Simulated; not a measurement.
# CHSi₂ (doublet): correlated methods under varied settings

What do other methods and options give for CHSi₂ (doublet) at this geometry, and how long do they take?

Computed with an electronic-structure code, Gaussian basis. Level: the settings change from run to run.

20 further runs of the same task are left out: 8 that didn't finish, 12 set aside as unsound or not needed. Runs told in other sessions of the task aren't counted.

### 1 The system

The geometry is a PBE0/def2-TZVP stationary point (not a proven minimum) of the parent state, kept for this charge and spin.

4 atoms, charge 0, spin multiplicity 2.

Atoms are counted from 1 here; the program's logs count them from 0.

Bond lengths: C1–Si2 1.912 Å, C1–Si3 1.729 Å, Si2–Si3 2.317 Å, Si2–H4 1.509 Å. Angles: Si2–C1–Si3 78.8°, C1–Si2–Si3 47.1°, C1–Si2–H4 117.9°, Si3–Si2–H4 119.9°, C1–Si3–Si2 54.1°.

### 2 MRCISD+Q(relaxed)(9,5)/STO-3G

Input file in.yaml:

```yaml
crystal:
  periodic: [false, false, false]
  atoms:
    - {symbol: C, position_ang: [-0.061244, -1.147988, -0.219952]}
    - {symbol: Si, position_ang: [0.099301, 0.160438, 1.164819]}
    - {symbol: Si, position_ang: [-0.033008, 0.314343, -1.142833]}
    - {symbol: H, position_ang: [-1.117401, 0.450106, 2.008353]}
basis:
  gaussian: {orbitals: STO-3G}
magnetization: {spin_polarized: false, initial_magnetization: 1}
correlation: {method: fic_mrcisd_q_relaxed, electrons: all, active_space: {window: {electrons: 9, orbitals: 5}}}
```

Command:

```
$ dft run in.yaml --threads 1 --pin off --events-out ev --progress --plain --max-ram 2393MiB
```

The program printed:

```text
Functional definition: HF
  name "HF"
  cite "Fock, Z. Phys. 61, 126 (1930) doi:10.1007/BF01340294"
  parent pbe
  exchange = exact_x
  correlation = 0
270 factors; integrals over basis functions are off by at most 2.2e-5 eV
mean field evaluation 1: about -16566.3081 eV, gradient 2.4e1 eV
mean field evaluation 2: about -16566.3359 eV, gradient 2.4e1 eV
mean field evaluation 4: about -16568.8561 eV, gradient 1.9e0 eV
mean field evaluation 8: about -16569.0997 eV, gradient 5.9e-1 eV
mean field evaluation 16: about -16569.1384 eV, gradient 2.4e-5 eV
mean field evaluation 32: about -16568.6206 eV, gradient 1.1e0 eV
mean field evaluation 64: about -16568.9054 eV, gradient 1.1e0 eV
mean field -16569.13842310 eV, -608.9046060834 hartree, gradient 2.6e-6 eV, S^2 0.750000; 7 other end points of the search recorded, 0 dependent functions left out
reference -16569.13842310 eV, -608.9046060834 hartree; 18, 17 occupied and 6, 7 virtual orbitals, 270 factors
state -16569.13842310 eV, -608.9046060834 hartree
contracted CI cycle   1: correlation 0.00000000 eV, 0.0000000000 hartree, residual 1.43e1 eV
contracted CI cycle   2: correlation -4.04088562 eV, -0.1484998074 hartree, residual 4.07e0 eV
contracted CI cycle   3: correlation -4.50921374 eV, -0.1657105486 hartree, residual 2.00e0 eV
contracted CI cycle   4: correlation -4.62950842 eV, -0.1701312965 hartree, residual 8.84e-1 eV
contracted CI cycle   5: correlation -4.65485553 eV, -0.1710627855 hartree, residual 4.81e-1 eV
contracted CI cycle   6: correlation -4.66182082 eV, -0.1713187553 hartree, residual 2.49e-1 eV
contracted CI cycle   7: correlation -4.66406930 eV, -0.1714013852 hartree, residual 1.23e-1 eV
contracted CI cycle   8: correlation -4.66457186 eV, -0.1714198543 hartree, residual 6.44e-2 eV
contracted CI cycle   9: correlation -4.66467918 eV, -0.1714237979 hartree, residual 2.96e-2 eV
contracted CI cycle  10: correlation -4.66471059 eV, -0.1714249522 hartree, residual 1.79e-2 eV
contracted CI cycle  11: correlation -4.66471866 eV, -0.1714252487 hartree, residual 8.25e-3 eV
contracted CI cycle  12: correlation -4.66472037 eV, -0.1714253116 hartree, residual 4.80e-3 eV
contracted CI cycle  13: correlation -4.66472104 eV, -0.1714253362 hartree, residual 2.53e-3 eV
contracted CI cycle  14: correlation -4.66472120 eV, -0.1714253423 hartree, residual 1.07e-3 eV
state -16569.13842310 eV, -608.9046060834 hartree; corrected -16574.59401067 eV, -609.1050952287 hartree
WARN: 4 active orbitals are nearly empty or full. The corrections depend on them more than the energy does, and are more stable in an active space without them
Total energy: -16574.59401067 eV, -609.1050952287 hartree
```

Wall time 1.6 s (1 thread of Arm Neoverse V1, shared host).

From the report: 5 determinants; active occupations 2.00, 2.00, 2.00, 2.00, 1.00. The report marks this result as in doubt.

### 3 CCSD(T)/cc-pVDZ

Changes to in.yaml since step 2:

```diff
@@ -8,4 +8,6 @@
 basis:
-  gaussian: {orbitals: STO-3G}
+  gaussian: {orbitals: cc-pVDZ, fitting: {mean_field: def2-universal-jkfit}}
 magnetization: {spin_polarized: false, initial_magnetization: 1}
-correlation: {method: fic_mrcisd_q_relaxed, electrons: all, active_space: {window: {electrons: 9, orbitals: 5}}}
+hamiltonian: {xc: {name: B3LYP}}
+correlation: {method: ccsd_t, electrons: valence}
+accuracy: high
```

Launched as before.

The program printed:

```text
Functional definition: B3LYP
  name "B3LYP"
  cite "Stephens, Devlin, Chabalowski & Frisch, J. Phys. Chem. 98, 11623 (1994) doi:10.1021/j100096a001"
  cite "Becke, Phys. Rev. A 38, 3098 (1988) doi:10.1103/PhysRevA.38.3098"
  cite "Lee, Yang & Parr, Phys. Rev. B 37, 785 (1988) doi:10.1103/PhysRevB.37.785"
  cite "Vosko, Wilk & Nusair, Can. J. Phys. 58, 1200 (1980) doi:10.1139/p80-159"
  parameter a0 = 0.2
  parameter ax = 0.72
  parameter ac = 0.81
  exchange = (1 - a0 - ax)*slater_x + ax*b88_x + a0*exact_x
  correlation = (1 - ac)*vwn_rpa_c + ac*lyp_c
349 factors; integrals over basis functions are off by at most 3.5e-1 eV
mean field evaluation 1: about -16791.3784 eV, gradient 6.3e1 eV
mean field evaluation 2: about -16791.3783 eV, gradient 6.3e1 eV
mean field evaluation 4: about -16799.2639 eV, gradient 3.3e1 eV
mean field evaluation 8: about -16803.7569 eV, gradient 4.8e-1 eV
mean field evaluation 16: about -16803.7584 eV, gradient 2.1e-4 eV
mean field evaluation 32: about -16803.5968 eV, gradient 2.4e0 eV
mean field evaluation 64: about -16796.0909 eV, gradient 7.4e0 eV
mean field -16803.75840636 eV, -617.5267314372 hartree, gradient 7.3e-8 eV, S^2 0.750000; 4 other end points of the search recorded, 0 dependent functions left out
unrestricted determinant -16765.66131110 eV, -616.1266890095 hartree, S^2 1.5780
11 core orbitals not correlated: weight in the atoms' cores, before any rotation towards them, 1.000 or more for the frozen orbitals, at most 0.000 for the correlated occupied ones
reference -16764.45812594 eV, -616.0824727704 hartree; 7, 6 occupied and 37, 38 virtual orbitals, 349 factors
second order -9.01778146 eV of doubles, -0.42019467 eV of singles
cycle   1  -8.76610648 eV  change    6.7e-1 eV  update   1.5e-1
cycle   2  -9.31180934 eV  change   -5.5e-1 eV  update   5.9e-2
cycle   3  -9.43474549 eV  change   -1.2e-1 eV  update   2.1e-2
cycle   4  -9.44522548 eV  change   -1.0e-2 eV  update   8.9e-3
cycle   5  -9.44776670 eV  change   -2.5e-3 eV  update   6.0e-3
cycle   6  -9.44509633 eV  change    2.7e-3 eV  update   3.6e-3
cycle   7  -9.44579829 eV  change   -7.0e-4 eV  update   2.4e-3
cycle   8  -9.44701370 eV  change   -1.2e-3 eV  update   1.7e-3
cycle   9  -9.44655209 eV  change    4.6e-4 eV  update   1.1e-3
cycle  10  -9.44637892 eV  change    1.7e-4 eV  update   7.6e-4
cycle  11  -9.44703482 eV  change   -6.6e-4 eV  update   5.3e-4
cycle  12  -9.44655172 eV  change    4.8e-4 eV  update   3.3e-4
cycle  13  -9.44699365 eV  change   -4.4e-4 eV  update   1.9e-4
cycle  14  -9.44689298 eV  change    1.0e-4 eV  update   9.5e-5
cycle  15  -9.44687341 eV  change    2.0e-5 eV  update   5.8e-5
cycle  16  -9.44690361 eV  change   -3.0e-5 eV  update   3.9e-5
cycle  17  -9.44689101 eV  change    1.3e-5 eV  update   2.8e-5
cycle  18  -9.44689312 eV  change   -2.1e-6 eV  update   1.8e-5
cycle  19  -9.44689694 eV  change   -3.8e-6 eV  update   1.1e-5
cycle  20  -9.44689060 eV  change    6.3e-6 eV  update   6.6e-6
cycle  21  -9.44689063 eV  change   -3.4e-8 eV  update   3.7e-6
cycle  22  -9.44689351 eV  change   -2.9e-6 eV  update   2.3e-6
cycle  23  -9.44689132 eV  change    2.2e-6 eV  update   1.6e-6
cycle  24  -9.44689175 eV  change   -4.3e-7 eV  update   1.1e-6
cycle  25  -9.44689150 eV  change    2.5e-7 eV  update   7.2e-7
cycle  26  -9.44689163 eV  change   -1.3e-7 eV  update   4.5e-7
cycle  27  -9.44689174 eV  change   -1.0e-7 eV  update   2.8e-7
cycle  28  -9.44689182 eV  change   -8.4e-8 eV  update   1.8e-7
cycle  29  -9.44689187 eV  change   -5.0e-8 eV  update   1.3e-7
cycle  30  -9.44689188 eV  change   -3.3e-9 eV  update   9.5e-8
cycle  31  -9.44689190 eV  change   -2.2e-8 eV  update   8.0e-8
cycle  32  -9.44689190 eV  change   -2.3e-9 eV  update   6.8e-8
cycle  33  -9.44689191 eV  change   -8.5e-9 eV  update   5.8e-8
cycle  34  -9.44689171 eV  change    2.0e-7 eV  update   1.4e-7
cycle  35  -9.44689173 eV  change   -2.3e-8 eV  update   6.0e-8
cycle  36  -9.44689168 eV  change    5.0e-8 eV  update   3.6e-8
cycle  37  -9.44689169 eV  change   -7.1e-9 eV  update   2.4e-8
cycle  38  -9.44689168 eV  change    4.0e-9 eV  update   1.5e-8
cycle  39  -9.44689169 eV  change   -1.6e-9 eV  update   9.5e-9
cycle  40  -9.44689169 eV  change   -5.6e-9 eV  update   5.5e-9
cycle  41  -9.44689169 eV  change    2.2e-9 eV  update   3.0e-9
cycle  42  -9.44689169 eV  change   -2.2e-9 eV  update   1.5e-9
cycle  43  -9.44689169 eV  change   7.7e-10 eV  update  7.9e-10
perturbative correction -0.65987839 eV, -0.0242500835 hartree
Total energy: -16774.56489602 eV, -616.4538897201 hartree
```

Run time: 13 s. Hardware: 1 thread of Arm Neoverse V1, shared host.

From the report: correlation -10.1068 eV; T1 0.026; largest double amplitude 0.08. The orbitals are Kohn-Sham ones, so correlation energy and T1 don't compare with those on Hartree-Fock orbitals.

### 4 BCCD/cc-pVDZ

Changes to in.yaml since step 3:

```diff
@@ -8,6 +8,8 @@
 basis:
-  gaussian: {orbitals: cc-pVDZ, fitting: {mean_field: def2-universal-jkfit}}
+  gaussian: {orbitals: cc-pVDZ}
 magnetization: {spin_polarized: false, initial_magnetization: 1}
-hamiltonian: {xc: {name: B3LYP}}
-correlation: {method: ccsd_t, electrons: valence}
+hamiltonian: {xc: {name: PBE}}
+correlation: {method: bccd, electrons: outside_noble_gas}
 accuracy: high
+scf: {omitted_lower_state_checks: [cluster_reference]}
+output: {forces: true}
```

Same command.

The program printed:

```text
Functional definition: PBE
  name "PBE"
  cite "Perdew, Burke & Ernzerhof, Phys. Rev. Lett. 77, 3865 (1996) doi:10.1103/PhysRevLett.77.3865"
  parent pbe
  parameter kappa = 0.804
  parameter beta = 0.06672455060314922
  exchange = pbe_x(kappa = kappa, mu = beta*pi^2/3)
  correlation = pbe_c(beta = beta)
these checks for a lower state are left out or cut short: cluster_reference
1214 factors; integrals over basis functions are off by at most 3.2e-9 eV
mean field evaluation 1: about -16777.5865 eV, gradient 7.1e1 eV
mean field evaluation 2: about -16777.5807 eV, gradient 7.1e1 eV
mean field evaluation 4: about -16784.5387 eV, gradient 4.7e1 eV
mean field evaluation 8: about -16793.1878 eV, gradient 8.7e0 eV
mean field evaluation 16: about -16793.6187 eV, gradient 6.1e-3 eV
mean field evaluation 32: about -16791.2737 eV, gradient 1.2e1 eV
mean field evaluation 64: about -16772.7570 eV, gradient 3.6e1 eV
mean field -16793.61872580 eV, -617.1541050494 hartree, gradient 2.4e-8 eV, S^2 0.750000; 5 other end points of the search recorded, 0 dependent functions left out
11 core orbitals not correlated: weight in the atoms' cores, before any rotation towards them, 1.000 or more for the frozen orbitals, at most 0.000 for the correlated occupied ones
reference -16764.21675686 eV, -616.0736026204 hartree; 7, 6 occupied and 37, 38 virtual orbitals, 1214 factors
second order -9.21361201 eV of doubles, -0.53637603 eV of singles
cycle   1  -9.00504055 eV  change    7.4e-1 eV  update   1.5e-1
cycle   2  -9.51808656 eV  change   -5.1e-1 eV  update   6.0e-2
cycle   3  -9.64019975 eV  change   -1.2e-1 eV  update   2.1e-2
cycle   4  -9.65176541 eV  change   -1.2e-2 eV  update   1.1e-2
cycle   5  -9.65729285 eV  change   -5.5e-3 eV  update   7.3e-3
cycle   6  -9.65593535 eV  change    1.4e-3 eV  update   4.8e-3
cycle   7  -9.65403254 eV  change    1.9e-3 eV  update   3.5e-3
cycle   8  -9.65493001 eV  change   -9.0e-4 eV  update   2.5e-3
cycle   9  -9.65547138 eV  change   -5.4e-4 eV  update   1.7e-3
cycle  10  -9.65417001 eV  change    1.3e-3 eV  update   1.1e-3
cycle  11  -9.65482075 eV  change   -6.5e-4 eV  update   6.8e-4
cycle  12  -9.65423283 eV  change    5.9e-4 eV  update   4.1e-4
cycle  13  -9.65458370 eV  change   -3.5e-4 eV  update   2.2e-4
cycle  14  -9.65470166 eV  change   -1.2e-4 eV  update   1.1e-4
cycle  15  -9.65463863 eV  change    6.3e-5 eV  update   7.1e-5
cycle  16  -9.65465873 eV  change   -2.0e-5 eV  update   4.5e-5
cycle  17  -9.65465536 eV  change    3.4e-6 eV  update   2.9e-5
cycle  18  -9.65464128 eV  change    1.4e-5 eV  update   1.9e-5
cycle  19  -9.65464518 eV  change   -3.9e-6 eV  update   1.3e-5
cycle  20  -9.65464717 eV  change   -2.0e-6 eV  update   9.2e-6
cycle  21  -9.65464324 eV  change    3.9e-6 eV  update   6.6e-6
cycle  22  -9.65464593 eV  change   -2.7e-6 eV  update   5.3e-6
cycle  23  -9.65464218 eV  change    3.7e-6 eV  update   4.2e-6
cycle  24  -9.65464279 eV  change   -6.1e-7 eV  update   3.1e-6
cycle  25  -9.65464310 eV  change   -3.1e-7 eV  update   2.3e-6
cycle  26  -9.65464180 eV  change    1.3e-6 eV  update   1.7e-6
cycle  27  -9.65464230 eV  change   -5.0e-7 eV  update   1.1e-6
cycle  28  -9.65464204 eV  change    2.5e-7 eV  update   7.1e-7
cycle  29  -9.65464198 eV  change    6.7e-8 eV  update   4.4e-7
cycle  30  -9.65464209 eV  change   -1.2e-7 eV  update   2.9e-7
cycle  31  -9.65464205 eV  change    4.6e-8 eV  update   1.9e-7
cycle  32  -9.65464215 eV  change   -9.8e-8 eV  update   1.2e-7
cycle  33  -9.65464209 eV  change    6.0e-8 eV  update   1.0e-7
cycle  34  -9.65464209 eV  change   -3.3e-9 eV  update   8.6e-8
cycle  35  -9.65464202 eV  change    7.4e-8 eV  update   7.5e-8
cycle  36  -9.65464201 eV  change    1.8e-9 eV  update   6.4e-8
cycle  37  -9.65464200 eV  change    1.7e-8 eV  update   6.5e-8
cycle  38  -9.65464215 eV  change   -1.6e-7 eV  update   1.5e-7
cycle  39  -9.65464217 eV  change   -1.2e-8 eV  update   6.2e-8
cycle  40  -9.65464218 eV  change   -1.8e-8 eV  update   3.7e-8
cycle  41  -9.65464220 eV  change   -1.4e-8 eV  update   2.9e-8
cycle  42  -9.65464221 eV  change   -8.9e-9 eV  update   2.3e-8
cycle  43  -9.65464221 eV  change   -2.0e-9 eV  update   2.0e-8
cycle  44  -9.65464221 eV  change   -1.8e-9 eV  update   1.7e-8
cycle  45  -9.65464221 eV  change    3.4e-9 eV  update   1.3e-8
cycle  46  -9.65464221 eV  change   9.8e-10 eV  update   9.3e-9
cycle  47  -9.65464221 eV  change   2.6e-10 eV  update   5.7e-9
cycle  48  -9.65464221 eV  change   4.2e-10 eV  update   3.8e-9
cycle  49  -9.65464221 eV  change  -3.7e-10 eV  update   2.6e-9
cycle  50  -9.65464221 eV  change    1.3e-9 eV  update   1.6e-9
WARN: the results are in doubt because among natural orbitals full CI differs from the method by -0.097 eV
the calculation of the forces begins
mean field evaluation 96: about -16793.6187 eV, gradient 2.4e-8 eV
Total energy: -16773.87139907 eV, -616.4284041773 hartree
Atom 0 at    -0.061244    -1.147988    -0.219952 Å, force     0.106253     1.720331     2.735847 eV/Å
Atom 1 at     0.099301     0.160438     1.164819 Å, force    -0.310510    -2.104737    -0.188325 eV/Å
Atom 2 at    -0.033008     0.314343    -1.142833 Å, force     0.154326     0.593040    -2.878566 eV/Å
Atom 3 at    -1.117401     0.450106     2.008353 Å, force     0.049931    -0.208635     0.331044 eV/Å
Dipole moment:     0.022563     0.258644     0.219984 e Å
In doubt: among natural orbitals full CI differs from the method by -0.097 eV
Checks for a lower state left out: cluster_reference
```

Run time: 55 s. Hardware: 1 thread of Arm Neoverse V1, shared host; peak memory 0.43 GiB.

From the report: correlation -9.6546 eV; largest double amplitude 0.07. Mind the lines of doubt at the end of the log.

### 5 BCCD/6-31G

Input file in.yaml:

```yaml
crystal:
  periodic: [false, false, false]
  atoms:
    - {symbol: C, position_ang: [-0.061244, -1.147988, -0.219952]}
    - {symbol: Si, position_ang: [0.099301, 0.160438, 1.164819]}
    - {symbol: Si, position_ang: [-0.033008, 0.314343, -1.142833]}
    - {symbol: H, position_ang: [-1.117401, 0.450106, 2.008353]}
basis:
  gaussian: {orbitals: 6-31G}
magnetization: {spin_polarized: true, initial_magnetization: 1}
hamiltonian: {xc: {name: PBE0}}
correlation: {method: bccd, electrons: all}
accuracy: high
output: {forces: true}
```

The command is unchanged.

The program printed:

```text
Functional definition: PBE0
  name "PBE0"
  cite "Adamo & Barone, J. Chem. Phys. 110, 6158 (1999) doi:10.1063/1.478522"
  cite "Perdew, Burke & Ernzerhof, Phys. Rev. Lett. 77, 3865 (1996) doi:10.1103/PhysRevLett.77.3865"
  parent pbe
  parameter a = 0.25
  parameter kappa = 0.804
  parameter beta = 0.06672455060314922
  exchange = (1 - a)*pbe_x(kappa = kappa, mu = beta*pi^2/3) + a*exact_x
  correlation = pbe_c(beta = beta)
860 factors; integrals over basis functions are off by at most 3.5e-9 eV
mean field evaluation 1: about -16783.0779 eV, gradient 3.9e1 eV
mean field evaluation 2: about -16783.1430 eV, gradient 3.9e1 eV
mean field evaluation 4: about -16788.7527 eV, gradient 2.2e1 eV
mean field evaluation 8: about -16791.9665 eV, gradient 7.7e-1 eV
mean field evaluation 16: about -16792.0030 eV, gradient 1.3e-1 eV
mean field evaluation 32: about -16791.9807 eV, gradient 1.1e0 eV
mean field evaluation 64: about -16784.9416 eV, gradient 2.2e1 eV
mean field evaluation 96: about -16790.1590 eV, gradient 4.5e0 eV
mean field -16792.01191877 eV, -617.0950559802 hartree, gradient 2.0e-8 eV, S^2 0.945069; 8 other end points of the search recorded, 0 dependent functions left out
reference -16761.47355247 eV, -615.9727917185 hartree; 18, 17 occupied and 19, 20 virtual orbitals, 860 factors
second order -5.97687162 eV of doubles, -0.32699631 eV of singles
cycle   1  -5.85754704 eV  change    4.4e-1 eV  update   1.3e-1
cycle   2  -6.21139261 eV  change   -3.5e-1 eV  update   4.8e-2
cycle   3  -6.30538452 eV  change   -9.4e-2 eV  update   3.0e-2
cycle   4  -6.34509147 eV  change   -4.0e-2 eV  update   2.1e-2
cycle   5  -6.36188543 eV  change   -1.7e-2 eV  update   1.6e-2
cycle   6  -6.36315965 eV  change   -1.3e-3 eV  update   1.2e-2
cycle   7  -6.36832787 eV  change   -5.2e-3 eV  update   1.0e-2
cycle   8  -6.37614889 eV  change   -7.8e-3 eV  update   7.7e-3
cycle   9  -6.36765515 eV  change    8.5e-3 eV  update   5.5e-3
cycle  10  -6.36541599 eV  change    2.2e-3 eV  update   3.6e-3
cycle  11  -6.36041024 eV  change    5.0e-3 eV  update   2.5e-3
cycle  12  -6.35962464 eV  change    7.9e-4 eV  update   1.5e-3
cycle  13  -6.35810509 eV  change    1.5e-3 eV  update   1.1e-3
cycle  14  -6.36024156 eV  change   -2.1e-3 eV  update   7.8e-4
cycle  15  -6.35929536 eV  change    9.5e-4 eV  update   5.6e-4
cycle  16  -6.35978976 eV  change   -4.9e-4 eV  update   3.9e-4
cycle  17  -6.35945197 eV  change    3.4e-4 eV  update   2.5e-4
cycle  18  -6.35946953 eV  change   -1.8e-5 eV  update   1.5e-4
cycle  19  -6.35940915 eV  change    6.0e-5 eV  update   9.5e-5
cycle  20  -6.35935950 eV  change    5.0e-5 eV  update   5.6e-5
cycle  21  -6.35938855 eV  change   -2.9e-5 eV  update   3.8e-5
cycle  22  -6.35939351 eV  change   -5.0e-6 eV  update   2.4e-5
cycle  23  -6.35940839 eV  change   -1.5e-5 eV  update   1.6e-5
cycle  24  -6.35941703 eV  change   -8.6e-6 eV  update   1.0e-5
cycle  25  -6.35941545 eV  change    1.6e-6 eV  update   7.5e-6
cycle  26  -6.35941610 eV  change   -6.6e-7 eV  update   5.5e-6
cycle  27  -6.35941626 eV  change   -1.5e-7 eV  update   4.3e-6
cycle  28  -6.35941928 eV  change   -3.0e-6 eV  update   3.2e-6
cycle  29  -6.35942124 eV  change   -2.0e-6 eV  update   2.0e-6
cycle  30  -6.35942175 eV  change   -5.1e-7 eV  update   1.5e-6
cycle  31  -6.35942280 eV  change   -1.0e-6 eV  update   1.0e-6
cycle  32  -6.35942295 eV  change   -1.5e-7 eV  update   7.2e-7
cycle  33  -6.35942322 eV  change   -2.7e-7 eV  update   4.8e-7
cycle  34  -6.35942294 eV  change    2.7e-7 eV  update   3.0e-7
cycle  35  -6.35942298 eV  change   -3.6e-8 eV  update   2.0e-7
cycle  36  -6.35942280 eV  change    1.8e-7 eV  update   1.2e-7
cycle  37  -6.35942280 eV  change    3.3e-9 eV  update   8.2e-8
cycle  38  -6.35942284 eV  change   -4.1e-8 eV  update   5.9e-8
cycle  39  -6.35942266 eV  change    1.8e-7 eV  update   1.7e-7
cycle  40  -6.35942269 eV  change   -3.5e-8 eV  update   8.1e-8
cycle  41  -6.35942262 eV  change    7.6e-8 eV  update   3.6e-8
cycle  42  -6.35942262 eV  change   -3.2e-9 eV  update   2.2e-8
cycle  43  -6.35942261 eV  change    1.1e-8 eV  update   1.3e-8
cycle  44  -6.35942261 eV  change   8.2e-10 eV  update   9.2e-9
cycle  45  -6.35942261 eV  change    2.1e-9 eV  update   6.0e-9
cycle  46  -6.35942260 eV  change    2.5e-9 eV  update   4.4e-9
cycle  47  -6.35942260 eV  change   7.9e-10 eV  update   3.4e-9
cycle  48  -6.35942260 eV  change   4.0e-10 eV  update   2.5e-9
cycle  49  -6.35942260 eV  change    1.5e-9 eV  update   1.6e-9
WARN: the results are in doubt because among natural orbitals full CI differs from the method by -0.136 eV
the calculation of the forces begins
Total energy: -16767.83297507 eV, -616.2064961886 hartree
Atom 0 at    -0.061244    -1.147988    -0.219952 Å, force     0.001306    -0.055983     2.631790 eV/Å
Atom 1 at     0.099301     0.160438     1.164819 Å, force    -0.040791    -1.451647     0.885244 eV/Å
Atom 2 at    -0.033008     0.314343    -1.142833 Å, force     0.202063     1.666966    -4.114652 eV/Å
Atom 3 at    -1.117401     0.450106     2.008353 Å, force    -0.162577    -0.159335     0.597618 eV/Å
Dipole moment:     0.006990     0.195329     0.277246 e Å
In doubt: among natural orbitals full CI differs from the method by -0.136 eV
```

Wall time 72 s (1 thread of Arm Neoverse V1, shared host); peak memory 0.36 GiB.

From the report: ⟨S²⟩ of the determinant 0.945 (pure doublet: 0.75); correlation -6.3594 eV; largest double amplitude 0.10. The program marks this result as in doubt; its last lines say why.

### 6 All runs side by side

 † marks a result that the program doubts.

```
                              level         correlated  functions  energy (eV)   time
    MRCISD+Q(relaxed)(9,5)/STO-3G †                all         24  -16574.5940  1.6 s
CCSD(T)/cc-pVDZ (on B3LYP orbitals)            valence         55  -16774.5649   13 s
   BCCD/cc-pVDZ (on PBE orbitals) †  outside noble gas         55  -16773.8714   55 s
    BCCD/6-31G (on PBE0 orbitals) †                all         37  -16767.8330   72 s
```

### 7 Results

| quantity | value |
| --- | --- |
| runs | 4 |
| quickest | MRCISD+Q(relaxed)(9,5)/STO-3G †, 1.6 s |
| slowest | BCCD/6-31G (on PBE0 orbitals) †, 72 s |

Total energies in different bases, with other cores or another treatment of relativity can't be set against each other. BCCD/6-31G (on PBE0 orbitals) † took 46 times as long as MRCISD+Q(relaxed)(9,5)/STO-3G †; the jobs differ in more than the method.
